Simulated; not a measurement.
Zinc-blende BP: LDA at its full settings (plane-wave cutoff 520 eV, 12×12×12 k mesh, Fermi–Dirac smearing 0.01 eV, scalar-relativistic PAW data made under PBE) and at cheaper ones, in a cell of 2 atoms with Γ-centred meshes.

| level and setting | lattice constant a (Å) | bulk modulus B0 (GPa) |
|---|---|---|
| LDA | 4.490 | 176 |
| LDA (2×2×2 k mesh) | 4.628 | 148 |
| LDA (4×4×4 k mesh) | 4.500 | 174 |

Largest shifts from the full settings: lattice constant a +3.07 % (LDA (2×2×2 k mesh)), against a difference of -0.77 % of the full result from the reference 4.525 Å (measured, static lattice: zero-point anharmonic expansion removed; as tabulated in Mejia-Rodriguez and Trickey (2018), arXiv:1807.09216); bulk modulus -15.9 % (LDA (2×2×2 k mesh)), against a difference of 0.0 % of the full result from the reference 176 GPa (measured, 0 K, zero-point effect removed, sources range from 168 to 176; as tabulated in Goldzak et al. (2022), arXiv:2208.04865).

The program's density-functional and Hartree–Fock values are scalar-relativistic unless marked +SOC, with PAW data made under PBE.

Run with cheap settings on purpose, which may leave them unconverged: LDA (2×2×2 k mesh), LDA (4×4×4 k mesh).

The program is a first-principles code.
